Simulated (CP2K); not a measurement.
# C5H6 (SMILES C#CC(=C)C) at IPEA1-xTB

Aim: the energy difference between two shapes of C5H6 at IPEA1-xTB, from 2 runs. 

Program for the calculation: CP2K 2026.2.

**What was measured.**

From NIST CCCBDB, for the gas: dipole moment 0.51 D.

The session ends by setting its results against them.

### Step 1. The system as given

The species is C5H6 (11 atoms), typed as a singlet with charge 0. As SMILES, `C#CC(=C)C`. The coordinates come from a PBE0-D4/def2-TZVP relaxation.

Bond lengths: C1–C2 1.203 Å, C2–C3 1.426 Å, C3–C4 1.335 Å, C3–C5 1.500 Å, C1–H6 1.064 Å, C4–H7 1.084 Å, C4–H8 1.082 Å, C5–H9 1.093 Å, C5–H10 1.093 Å, C5–H11 1.090 Å. Some angles: C1–C2–C3 177.6°, C2–C3–C4 120.8°, C2–C3–C5 116.1°, C4–C3–C5 123.1°, C2–C1–H6 179.2°, C3–C4–H7 120.7°, C3–C4–H8 121.4°, C3–C5–H9 110.6°, C3–C5–H10 110.6°, C3–C5–H11 110.8°.

### Step 2. A single-point energy at IPEA1-xTB

The input, gas.inp:

```
&GLOBAL
  PROJECT gas
  RUN_TYPE ENERGY
  PRINT_LEVEL MEDIUM
&END
&FORCE_EVAL
  METHOD QS
  &DFT
    CHARGE 0
    MULTIPLICITY 1
    &QS
      METHOD XTB
      EPS_DEFAULT 1.0E-10
      &XTB
        GFN_TYPE TBLITE
        &TBLITE
          METHOD IPEA1
        &END
        CHECK_ATOMIC_CHARGES F
      &END
    &END
    &POISSON
      PERIODIC NONE
      POISSON_SOLVER ANALYTIC
    &END
    &SCF
      SCF_GUESS ATOMIC
      EPS_SCF 1.0E-06
      MAX_SCF 150
      ADDED_MOS 8
      &DIAGONALIZATION
        ALGORITHM STANDARD
      &END
      &MIXING
        METHOD DIRECT_P_MIXING
        ALPHA 0.4
      &END
      &SMEAR ON
        METHOD FERMI_DIRAC
        ELECTRONIC_TEMPERATURE [K] 300
      &END
    &END
    &PRINT
      &MOMENTS
        PERIODIC F
        REFERENCE COM
        MAX_MOMENT 1
      &END
      &MO ON
        ENERGIES T
        OCCUPATION_NUMBERS T
        NDIGITS 6
        &EACH
          QS_SCF 0
        &END
        ADD_LAST NUMERIC
      &END
      &HIRSHFELD OFF
      &END
    &END
  &END
  &SUBSYS
    &CELL
      ABC [angstrom] 11.7 12.7 10.5
      PERIODIC NONE
    &END
    &COORD
      UNIT bohr
      C     -2.5418706     3.3365004     1.9343237
      C     -1.4866475     1.5798110     0.9503433
      C     -0.1379500    -0.4495658    -0.1993661
      C     -1.3575792    -2.4745964    -1.0788446
      C      2.6767971    -0.1515560    -0.3456309
      H     -3.5014735     4.8768162     2.8007631
      H     -0.3305131    -4.0162349    -1.9524650
      H     -3.3926253    -2.6339003    -0.9459969
      H      3.4820094     0.0759670     1.5429614
      H      3.1722832     1.5401268    -1.4218299
      H      3.5415357    -1.7910824    -1.2455185
    &END
    &TOPOLOGY
      &CENTER_COORDINATES
      &END
    &END
  &END
&END
```

On the command line:

```console
$ OMP_NUM_THREADS=1 cp2k.psmp -i gas.inp -o gas.out
```

Output (excerpt; [...] marks lines left out):

```text
CP2K| version string:                                       CP2K version 2026.2
[...]
 GLOBAL| Method name                                                        CP2K
[...]
 GLOBAL| Run type                                                         ENERGY
[...]
                             - Atoms:                                         11
[...]
                             - Spherical basis functions:                     37
[...]
 Number of electrons:                                                         26
[...]
  *** SCF run converged in    11 steps ***
[...]
  Fermi energy:                                                -0.25367521790057
[...]
 TB_DIPOLE| Moment [Debye]          0.23388826      -0.03468612      -0.04192301
 TB_DIPOLE| Derivative [a.u.]       0.00000000       0.00000000       0.00000000
[...]
 ENERGY| Total FORCE_EVAL ( QS ) energy [hartree]            -15.292388182834184
[...]
```

It took 0.25 s on 1 thread of Arm Neoverse V2, shared host.

### Step 3. The distorted shape

The input, run.inp:

```
&GLOBAL
   PROJECT run
   RUN_TYPE ENERGY
   PRINT_LEVEL MEDIUM
&END GLOBAL

&FORCE_EVAL
   METHOD QUICKSTEP
   &DFT
      &QS
         METHOD XTB
         EPS_DEFAULT 1.0E-10
         &XTB
            GFN_TYPE TBLITE
            &TBLITE
               METHOD IPEA1
            &END TBLITE
            CHECK_ATOMIC_CHARGES F
         &END XTB
      &END QS
      &POISSON
         PERIODIC NONE
         POISSON_SOLVER ANALYTIC
      &END POISSON
      &SCF
         SCF_GUESS ATOMIC
         EPS_SCF 1.0E-06
         MAX_SCF 150
         ADDED_MOS 8
         &DIAGONALIZATION
            ALGORITHM STANDARD
         &END DIAGONALIZATION
         &MIXING
            METHOD DIRECT_P_MIXING
            ALPHA 0.4
         &END MIXING
         &SMEAR ON
            METHOD FERMI_DIRAC
            ELECTRONIC_TEMPERATURE [K] 300
         &END SMEAR
      &END SCF
      &PRINT
         &MOMENTS
            PERIODIC F
            REFERENCE COM
            MAX_MOMENT 1
         &END MOMENTS
         &MO ON
            ENERGIES T
            OCCUPATION_NUMBERS T
            NDIGITS 6
            &EACH
               QS_SCF 0
            &END EACH
            ADD_LAST NUMERIC
         &END MO
         &HIRSHFELD OFF
         &END HIRSHFELD
      &END PRINT
   &END DFT
   &SUBSYS
      &CELL
         ABC 11.8 12.7 10.5
         PERIODIC NONE
      &END CELL
      &COORD
         UNIT bohr
         C     -2.6245008     3.2635854     1.7845289
         C     -1.5641471     1.6045230     0.9224622
         C     -0.1453615    -0.5322489    -0.1724904
         C     -1.2491675    -2.4430965    -1.0837995
         C      2.7552264    -0.1098271    -0.2563054
         H     -3.5791829     4.7460736     2.7840239
         H     -0.4548968    -4.0441481    -2.0106384
         H     -3.5453643    -2.4913450    -0.8945264
         H      3.3763075    -0.0887113     1.5348393
         H      2.9447697     1.5008205    -1.5251658
         H      3.5572923    -1.6576715    -1.0310384
      &END COORD
      &TOPOLOGY
         &CENTER_COORDINATES
         &END CENTER_COORDINATES
      &END TOPOLOGY
   &END SUBSYS
&END FORCE_EVAL
```

On the command line:

```console
$ OMP_NUM_THREADS=1 cp2k.psmp run.inp > run.out
```

Output (excerpt; [...] marks lines left out):

```text
CP2K| version string:                                       CP2K version 2026.2
[...]
 GLOBAL| Method name                                                        CP2K
[...]
 GLOBAL| Run type                                                         ENERGY
[...]
                             - Atoms:                                         11
[...]
                             - Spherical basis functions:                     37
[...]
 Number of electrons:                                                         26
[...]
  *** SCF run converged in    11 steps ***
[...]
  Fermi energy:                                                -0.24518658421057
[...]
 TB_DIPOLE| Moment [Debye]          0.35620012      -0.05012531      -0.01644548
 TB_DIPOLE| Derivative [a.u.]       0.00000000       0.00000000       0.00000000
[...]
 ENERGY| Total FORCE_EVAL ( QS ) energy [hartree]            -15.237741198263498
[...]
```

Run time: 0.26 s. Hardware: 1 thread of Arm Neoverse V2, shared host.

### Step 4. Outcome

Level: IPEA1-xTB.

| quantity | value |
| --- | --- |
| first shape: total energy | -15.29239 Eh |
| first shape: dipole moment (from atomic charges alone) | 0.24 D |
| first shape: HOMO energy | -11.15 eV |
| first shape: LUMO energy | -6.01 eV |
| first shape: HOMO–LUMO gap | 5.14 eV |
| distorted shape: total energy | -15.23774 Eh |
| distorted shape: dipole moment (from atomic charges alone) | 0.36 D |
| distorted shape: HOMO energy | -11.57 eV |
| distorted shape: LUMO energy | -5.78 eV |
| distorted shape: HOMO–LUMO gap | 5.80 eV |
| energy change with the atoms displaced | 1.487 eV |

With the atoms displaced the energy rises by 1.49 eV (34 kcal/mol). The first shape isn't relaxed at this level, so the change isn't measured from a minimum. Mulliken charges (first shape) run from -0.07 on C1 to +0.07 on H6. Experiment gives 0.51 D for the dipole moment (NIST CCCBDB), so the computed value is 0.27 D (53 %) too low.
